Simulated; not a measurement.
We consider rock-salt EuSe, described by r²SCAN-D4 (PAW).

Run with plane-wave cutoff 560 eV, 16×16×16 k mesh, Fermi–Dirac smearing 0.05 eV, spin-polarised with parallel moments, scalar-relativistic PAW data made under PBE.

Cell (relaxed at this level):

```
EuSe
1.0
    0.00000     3.04893     3.04893
    3.04893     0.00000     3.04893
    3.04893     3.04893     0.00000
Eu Se
1 1
Direct
  0.00000   0.00000   0.00000
  0.50000   0.50000   0.50000
```
Starting moments (μB, in the order of the record's atoms Eu Se): 7.0 0.0.

Predict the bulk modulus B0 and pressure derivative B′ of the bulk modulus.


- bulk modulus B0 = 47.3 GPa
- pressure derivative B′ of the bulk modulus = 4.2

Measured, for comparison: bulk modulus 52 GPa (room temperature, not corrected to a static lattice; as tabulated in arXiv:1003.2039). Computed (rounded) less measured: bulk modulus -9 %.

Note: the magnetic order was assumed, not searched for or taken from measurement; the 4f shell is treated without U or exact exchange, so its levels and filling can be wrong.

Spin–orbit coupling is not included; it can open a gap where bands touch, and shift volumes and moduli.

Computing time: about 18 core-minutes (a rough figure).
